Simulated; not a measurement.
According to PBE in a plane-wave PAW code, AlNi in the CsCl type structure (Pm-3m) relaxes to a = 2.893 Å. Against the elements it lies at -0.65 eV/atom, with no fitted shifts.

Electronic character: metallic (no gap).

Measured, for comparison: a (Å) 2.882 [static lattice; 0 K; as given in H. Levämäki, M. P. J. Punkkinen, K. Kokko et al., Physical Review B (2014), arXiv:1402.3671] against 2.893; ΔH_f (eV/atom) -0.64 [room temperature; 298 K; as given in Amanda Wang, Ryan Kingsbury, Matthew McDermott et al., Scientific Reports (2021), doi:10.1038/s41598-021-94550-5] against -0.65. The calculation is for a static lattice.

Symmetry was held in the PBE relaxation. The run is not spin-polarised. The references are the lowest solids computed at this level, not always the standard phases.

Potentials: the later of the program's two PAW sets.
